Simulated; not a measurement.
B20 (FeSi-type) RuSi, treated with PBEsol (PAW).

Total energies, extrapolated to zero smearing (they compare only within this program, potentials and cutoff):

| system | energy (eV/atom) |
|---|---|
| B20 (FeSi-type) RuSi, relaxed | -3219.7042 |
| diamond-structure Si | -621.4927 |
| hcp Ru | -5816.5042 |

### Question
Work out the formation enthalpy per atom.

### Answer
ΔH_f ≈ ΔE = -3219.7042 − [1 × (-621.4927) + 1 × (-5816.5042)]/2 = -0.706 eV/atom (0 K, no vibrations). The reference value is -0.602 ± 0.02 eV/atom (measured, 298 K, copied from a table, unchecked, not corrected to a static lattice; as tabulated in Wang et al. (2021), doi:10.1038/s41598-021-94550-5), a difference of -0.104 eV/atom.

The PAW data were made under PBE.
